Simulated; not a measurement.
BaZrO3 (cubic perovskite, space group No. 221) is relaxed with the unnamed program at the r²SCAN level (PAW). What lattice parameters of the conventional cell result?

a = 4.205 Å.

Is it a metal or does it have a gap at this level?

A gap of 3.73 eV, indirect.

Measured, for comparison: gap (eV) 5.30 [optical gap; temperature not stated; as given in Woong-Jhae Lee, Hyung Joon Kim, Jeonghun Kang et al., Annual Review of Materials Research (2017), arXiv:1707.09778] against 3.73; a (Å) 4.191 [temperature not stated; as given in arXiv:1010.1170] against 4.205. The calculation is for a static lattice.

Space group Pm-3m (cubic perovskite). The cell was relaxed with r²SCAN under the symmetry of its start; phonons on a q-mesh show weakly imaginary modes. No spin polarisation was allowed. Scalar-relativistic: spin–orbit coupling is off unless named, which matters more the heavier the elements.

Potentials: the later of the program's two PAW sets.
